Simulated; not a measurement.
# CH4O (methanol): HF/3-21G

Aim: the vertical ionisation energy of CH4O (methanol) at HF/3-21G, from 2 runs. 

The calculation is run with an electronic-structure code.

55 further runs of the same task are left out: 55 set aside as unsound or not needed.

**What was measured.**

From NIST CCCBDB, for the gas: vertical ionisation energy 10.96 eV.

The results are compared with them further down.

**1. The system as given**

CH4O: 6 atoms, total charge 0, spin state singlet. As SMILES, `CO`. Geometry: relaxed at PBE0-D4/def2-TZVP.

Bond lengths: C1–O2 1.409 Å, C1–H3 1.090 Å, C1–H4 1.097 Å, C1–H5 1.097 Å, O2–H6 0.959 Å. Angles: C1–O2–H6 108.5°, O2–C1–H3 107.0°, O2–C1–H4 112.4°, O2–C1–H5 112.4°, H3–C1–H4 108.1°, H3–C1–H5 108.1°, H4–C1–H5 108.6°.

**2. A single-point energy at HF/3-21G**

The input, run.yaml:

```yaml
crystal:
  periodic: [false, false, false]
  atoms:
    - {symbol: C, position_ang: [-0.088400, -0.207400, -0.275700]}
    - {symbol: O, position_ang: [-0.165000, 0.316500, 1.030100]}
    - {symbol: H, position_ang: [-0.864700, -0.968400, -0.360900]}
    - {symbol: H, position_ang: [0.878800, -0.683600, -0.479200]}
    - {symbol: H, position_ang: [-0.272700, 0.554400, -1.043400]}
    - {symbol: H, position_ang: [0.512100, 0.988500, 1.129100]}
basis:
  gaussian:
    orbitals: 3-21G.json
hamiltonian:
  xc: hf
accuracy: high
output:
  orbitals: {seedname: orbitals}
```

The basis set 3-21G is read from a file made from the Basis Set Exchange's data (not shown).

On the command line:

```console
dft run run.yaml --threads 1 --pin off --max-ram 3480MiB --events-out events.jsonl --progress --plain --runs-dir runs
```

The log of the run:

```text
Warning: RAYON_NUM_THREADS=1 ignored (pool sized by the plan → 1); use --threads N
Functional definition: HF
  name "HF"
  exchange = exact_x
  correlation = 0
532 factors; integrals over basis functions are off by at most 3.1e-9 eV
mean field evaluation 1: about -3111.7750 eV, gradient 2.4e1 eV
mean field evaluation 2: about -3111.7662 eV, gradient 2.4e1 eV
mean field evaluation 4: about -3112.8894 eV, gradient 1.6e0 eV
mean field evaluation 8: about -3112.8971 eV, gradient 2.2e-4 eV
mean field -3112.89710890 eV, -114.3968587548 hartree, gradient 2.6e-8 eV, S^2 0.000000; 0 other end points of the search recorded, 0 dependent functions left out
reference -3112.89710890 eV, -114.3968587548 hartree; 9, 9 occupied and 17, 17 virtual orbitals, 532 factors
Total energy: -3112.89710890 eV, -114.3968587548 hartree
```

Run time: 0.1 s. Hardware: 1 thread of Arm Neoverse V2, shared host.

**3. The doublet cation**

The input, molecule.yaml:

```yaml
crystal:
  periodic: [false, false, false]
  atoms:
    - {symbol: C, position_ang: [-0.088400, -0.207400, -0.275700]}
    - {symbol: O, position_ang: [-0.165000, 0.316500, 1.030100]}
    - {symbol: H, position_ang: [-0.864700, -0.968400, -0.360900]}
    - {symbol: H, position_ang: [0.878800, -0.683600, -0.479200]}
    - {symbol: H, position_ang: [-0.272700, 0.554400, -1.043400]}
    - {symbol: H, position_ang: [0.512100, 0.988500, 1.129100]}
basis:
  gaussian: {orbitals: 3-21G.json}
accuracy: high
output: {orbitals: {seedname: orbitals}}
total_charge: 1
hamiltonian: {xc: hf}
magnetization: {spin_polarized: true, initial_magnetization: 1}
```

The basis set 3-21G is read from a file made from the Basis Set Exchange's data (not shown).

On the command line:

```console
dft run molecule.yaml --threads 1 --pin off --max-ram 3480MiB --events-out events.jsonl --progress --plain --runs-dir runs
```

The log of the run:

```text
Warning: RAYON_NUM_THREADS=1 ignored (pool sized by the plan → 1); use --threads N
[... 4 set-up lines as earlier in the session ...]
532 factors; integrals over basis functions are off by at most 3.1e-9 eV
mean field evaluation 1: about -3099.1963 eV, gradient 2.7e1 eV
mean field evaluation 2: about -3099.3603 eV, gradient 2.7e1 eV
mean field evaluation 4: about -3102.8436 eV, gradient 4.2e0 eV
mean field evaluation 8: about -3103.4714 eV, gradient 3.7e-1 eV
mean field evaluation 16: about -3103.4734 eV, gradient 2.1e-8 eV
mean field evaluation 32: about -3096.0264 eV, gradient 1.9e1 eV
mean field -3103.47338761 eV, -114.0505433847 hartree, gradient 1.0e-8 eV, S^2 0.758360; 0 other end points of the search recorded, 0 dependent functions left out
reference -3103.47338761 eV, -114.0505433847 hartree; 9, 8 occupied and 17, 18 virtual orbitals, 532 factors
Total energy: -3103.47338761 eV, -114.0505433847 hartree
```

Run time: 0.14 s. Hardware: 1 thread of Arm Neoverse V2, shared host.

**4. What came out**

At HF/3-21G:

| quantity | value |
| --- | --- |
| singlet CH4O: total energy | -114.39686 Eh |
| singlet CH4O: HOMO energy | -11.78 eV |
| singlet CH4O: LUMO energy | 7.23 eV |
| singlet CH4O: HOMO–LUMO gap | 19.00 eV |
| doublet cation: total energy | -114.05054 Eh |
| doublet cation: HOMO energy (highest over α and β) | -22.17 eV |
| doublet cation: LUMO energy (lowest over α and β) | -7.05 eV |
| doublet cation: ⟨S²⟩ | 0.758 |
| vertical ionisation energy (to the doublet cation) | 9.424 eV |

In words: The vertical ionisation energy comes to 9.42 eV (909 kJ/mol). −ε(HOMO) before ionisation, 11.78 eV, is 2.35 eV above this ionisation energy. The measured vertical value is 10.96 eV (NIST CCCBDB): this level is 1.54 eV (14 %) too low.
